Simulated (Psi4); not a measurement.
# C2H3F3 (1,1,1-trifluoroethane): wB97X/cc-pVDZ

What is the energy change on altering one bond length of C2H3F3 (1,1,1-trifluoroethane) at wB97X/cc-pVDZ? The job is set up through a Python script.

The results are computed with Psi4 1.11.

**Experimental background.**

From NIST CCCBDB, for the gas: dipole moment 2.32 D.

How close the calculation comes is told below.

### Step 1. The structure to begin with

C2H3F3 has 8 atoms, charge 0, and is taken as a singlet. As SMILES, `CC(F)(F)F`. The coordinates come from a PBE0-D4/def2-TZVP relaxation.

Bond lengths: C1–C2 1.497 Å, C2–F3 1.341 Å, C2–F4 1.341 Å, C2–F5 1.341 Å, C1–H6 1.089 Å, C1–H7 1.089 Å, C1–H8 1.089 Å. Some angles: C1–C2–F3 111.8°, C1–C2–F4 111.8°, C1–C2–F5 111.8°, F3–C2–F4 107.1°, F3–C2–F5 107.1°, F4–C2–F5 107.1°, C2–C1–H6 109.3°, C2–C1–H7 109.3°, C2–C1–H8 109.3°, H6–C1–H7 109.7°.

### Step 2. Energy and gradient at wB97X/cc-pVDZ

calc.py reads:

```python
import psi4

psi4.set_memory(1600000000)
psi4.set_num_threads(1)
psi4.core.set_output_file('c2h3f3.out', False)

geom = psi4.geometry("""
0 1
C     -1.16293746    -0.26739625     0.89100587
C      1.05371129     0.20768090    -0.80067696
F      3.19892838    -0.72187538     0.17744528
F      0.74681976    -0.86587251    -3.07590721
F      1.42523144     2.68397801    -1.19033849
H     -0.83450306     0.63457003     2.71156802
H     -1.39461788    -2.29526135     1.15500061
H     -2.85839974     0.51608420     0.02645617
units au
symmetry c1
""")

psi4.set_options(dict(puream=True, e_convergence=1e-09, d_convergence=1e-08, scf_type='pk', dft_radial_points=99, dft_spherical_points=590))

energy_value = psi4.gradient("wb97x/cc-pVDZ", molecule=geom)
print('gradient / Eh bohr^-1')
print(energy_value.np.round(6))
```

Started as:

```bash
$ python calc.py
```

c2h3f3.out, cut to the lines that bear on the results:

```text
[...]
  Running in c1 symmetry.
[...]
  Nuclear repulsion =  202.116393240640150
[...]
  Multiplicity = 1
[...]
  Nalpha       = 21
  Nbeta        = 21
[...]
    Number of basis functions: 85
[...]
   @RKS iter   1:  -377.35847699096439   -3.48698e-01   6.96333e-03 ADIIS/DIIS
[...]
   @RKS iter  11:  -377.49969535505051   -1.70530e-12   3.62900e-09 DIIS
[...]
    Orbital Energies [Eh]
    ---------------------
    Doubly Occupied:
       1A    -24.778972     2A    -24.778940     3A    -24.778915
       4A    -10.507535     5A    -10.293479     6A     -1.436118
       7A     -1.341967     8A     -1.341915     9A     -0.919324
      10A     -0.787302    11A     -0.700404    12A     -0.700390
      13A     -0.660202    14A     -0.573043    15A     -0.573041
      16A     -0.549174    17A     -0.549158    18A     -0.509154
      19A     -0.509137    20A     -0.505720    21A     -0.481881
[...]
  @RKS Final Energy:  -377.49969535505051
   => Energetics <=
    Nuclear Repulsion Energy =            202.1163932406401500
    One-Electron Energy =                -923.8406276453391683
    Two-Electron Energy =                 375.3356918831051985
    DFT Exchange-Correlation Energy =     -31.1111528334566998
    Empirical Dispersion Energy =           0.0000000000000000
    VV10 Nonlocal Energy =                  0.0000000000000000
    Total Energy =                       -377.4996953550505054
[...]
 Multipole Moments:
 ------------------------------------------------------------------------------------
     Multipole            Electronic (a.u.)      Nuclear  (a.u.)        Total (a.u.)
 ------------------------------------------------------------------------------------
 L = 1.  Multiply by 2.5417464519 to convert [e a0] to [Debye]
 Dipole X            :          4.5241972           -5.1944266           -0.6702293
 Dipole Y            :          0.9695800           -1.1129572           -0.1433772
 Dipole Z            :         -3.4526913            3.9643358            0.5116445
 Magnitude           :                                                    0.8553037
[...]
  -Total Gradient:
     Atom            X                  Y                   Z
    ------   -----------------  -----------------  -----------------
       1       -0.002791994517    -0.000629940824     0.002133521094
       2        0.002901300636     0.000693393361    -0.002169739033
       3       -0.005126558024     0.002426039550    -0.002736987437
       4        0.001103940112     0.002787037621     0.005489487350
       5       -0.000622710846    -0.006255783296     0.000745423094
       6       -0.000777996012    -0.002380236057    -0.004926724638
       7        0.000714284170     0.005444788531    -0.000785433357
       8        0.004612793783    -0.002064835433     0.002233444500
[...]
```

The script printed:

```text
gradient / Eh bohr^-1
[[-0.002792 -0.00063   0.002134]
 [ 0.002901  0.000693 -0.00217 ]
 [-0.005127  0.002426 -0.002737]
 [ 0.001104  0.002787  0.005489]
 [-0.000623 -0.006256  0.000745]
 [-0.000778 -0.00238  -0.004927]
 [ 0.000714  0.005445 -0.000785]
 [ 0.004613 -0.002065  0.002233]]
```

Run time: 43 s. Hardware: 1 thread of Intel Xeon Platinum 8375C at 2.90GHz (Ice Lake), shared host; peak memory 0.87 GiB.

### Step 3. The distorted shape, same level

job.py reads:

```python
import psi4

psi4.set_memory('1600 MB')
psi4.set_num_threads(1)
psi4.set_output_file('run.log', False)

geom = psi4.geometry("""
C     -1.201938    -0.267208     0.919129
C      0.557600     0.109900    -0.423700
F      1.692800    -0.382000     0.093900
F      0.395200    -0.458200    -1.627700
F      0.754200     1.420300    -0.629900
H     -1.028138     0.210092     1.882529
H     -1.324538    -1.340308     1.058829
H     -2.099138     0.147392     0.461629
units angstrom
symmetry c1
""")

options = {'basis': 'cc-pVDZ', 'puream': True, 'e_convergence': 1e-09, 'd_convergence': 1e-08, 'scf_type': 'pk', 'dft_radial_points': 99, 'dft_spherical_points': 590}
psi4.set_options(options)

e_tot, wfn = psi4.gradient('wb97x', return_wfn=True)
print('gradient / Eh bohr^-1')
print(e_tot.np.round(6))
print(f'energy = {wfn.energy():.10f} Eh')
for k, v in sorted(psi4.core.scalar_variables().items()):
    print(f'{k:45s} {v:18.10f}')
```

Started as:

```bash
$ python job.py
```

run.log, cut to the lines that bear on the results:

```text
[...]
  Running in c1 symmetry.
[...]
  Nuclear repulsion =  185.865489076026563
[...]
  Multiplicity = 1
[...]
  Nalpha       = 21
  Nbeta        = 21
[...]
    Number of basis functions: 85
[...]
   @RKS iter   1:  -377.15377039553368   -7.52778e-01   8.11486e-03 ADIIS/DIIS
[...]
   @RKS iter  12:  -377.38889137679524    2.27374e-13   8.25891e-10 DIIS
[...]
  @RKS Final Energy:  -377.38889137679524
   => Energetics <=
    Nuclear Repulsion Energy =            185.8654890760265630
    One-Electron Energy =                -891.2688973402932788
    Two-Electron Energy =                 358.9638068320800812
    DFT Exchange-Correlation Energy =     -30.9492899446085517
    Empirical Dispersion Energy =           0.0000000000000000
    VV10 Nonlocal Energy =                  0.0000000000000000
    Total Energy =                       -377.3888913767952431
[...]
 Multipole Moments:
 ------------------------------------------------------------------------------------
     Multipole            Electronic (a.u.)      Nuclear  (a.u.)        Total (a.u.)
 ------------------------------------------------------------------------------------
 L = 1.  Multiply by 2.5417464519 to convert [e a0] to [Debye]
 Dipole X            :          6.1997188           -6.8458626           -0.6461437
 Dipole Y            :          1.3286788           -1.4668963           -0.1382175
 Dipole Z            :         -4.7313976            5.2246644            0.4932668
 Magnitude           :                                                    0.8245714
[...]
  -Total Gradient:
     Atom            X                  Y                   Z
    ------   -----------------  -----------------  -----------------
       1       -0.047137784233    -0.010135129582     0.035978665536
       2        0.036249965397     0.007839219585    -0.027623091150
       3        0.013696214265     0.000097687164    -0.005126865251
       4        0.008698688154    -0.000200065390    -0.011796435691
       5        0.010079176900     0.007013655716    -0.007908528757
       6       -0.011238712597    -0.006313264406    -0.001157375389
       7       -0.008606505072     0.007475246052     0.006150762689
       8       -0.001728027886    -0.005757857241     0.011466100826
[...]
```

On the terminal:

```text
gradient / Eh bohr^-1
[[-4.7138e-02 -1.0135e-02  3.5979e-02]
 [ 3.6250e-02  7.8390e-03 -2.7623e-02]
 [ 1.3696e-02  9.8000e-05 -5.1270e-03]
 [ 8.6990e-03 -2.0000e-04 -1.1796e-02]
 [ 1.0079e-02  7.0140e-03 -7.9090e-03]
 [-1.1239e-02 -6.3130e-03 -1.1570e-03]
 [-8.6070e-03  7.4750e-03  6.1510e-03]
 [-1.7280e-03 -5.7580e-03  1.1466e-02]]
energy = -377.3888913768 Eh
CURRENT ENERGY                                   -377.3888913768
CURRENT REFERENCE ENERGY                         -377.3888913768
DD SOLVATION ENERGY                                 0.0000000000
DFT FUNCTIONAL TOTAL ENERGY                      -377.3888913768
DFT TOTAL ENERGY                                 -377.3888913768
DFT VV10 ENERGY                                     0.0000000000
DFT XC ENERGY                                     -30.9492899446
GRID ELECTRONS ALPHA                               20.9999999763
GRID ELECTRONS BETA                                20.9999999763
GRID ELECTRONS TOTAL                               41.9999999527
NUCLEAR REPULSION ENERGY                          185.8654890760
ONE-ELECTRON ENERGY                              -891.2688973403
PCM POLARIZATION ENERGY                             0.0000000000
PE ENERGY                                           0.0000000000
SCF ITERATION ENERGY                             -377.3888913768
SCF ITERATIONS                                     12.0000000000
SCF TOTAL ENERGY                                 -377.3888913768
TWO-ELECTRON ENERGY                               358.9638068321
XC GRID RADIAL POINTS                              99.0000000000
XC GRID SPHERICAL POINTS                          590.0000000000
XC GRID TOTAL POINTS                           445769.0000000000
```

It took 44 s on 1 thread of Intel Xeon Platinum 8375C at 2.90GHz (Ice Lake), shared host; peak memory 0.84 GiB.

### Step 4. Outcome

At wB97X/cc-pVDZ:

| quantity | value |
| --- | --- |
| first shape: total energy | -377.49970 Eh |
| first shape: dipole moment | 2.17 D |
| first shape: HOMO energy | -13.11 eV |
| first shape: LUMO energy | 4.42 eV |
| first shape: HOMO–LUMO gap | 17.53 eV |
| first shape: largest force on an atom | 0.326 eV/Å |
| distorted shape: total energy | -377.38889 Eh |
| distorted shape: dipole moment | 2.10 D |
| distorted shape: HOMO energy | -10.75 eV |
| distorted shape: LUMO energy | 1.05 eV |
| distorted shape: HOMO–LUMO gap | 11.80 eV |
| distorted shape: largest force on an atom | 3.094 eV/Å |
| energy change with the C1–C2 bond stretched from 1.497 to 2.245 Å | 3.015 eV |

**Reading.** With the C1–C2 bond stretched from 1.497 to 2.245 Å the energy rises by 3.02 eV (291 kJ/mol). The first shape isn't relaxed at this level, so the change isn't measured from a minimum. The largest force (first shape) is 0.33 eV/Å: the shape isn't a stationary point for this species at this level. The measured dipole moment is 2.32 D (NIST CCCBDB); the computed value is 0.15 D (6 %) too low.
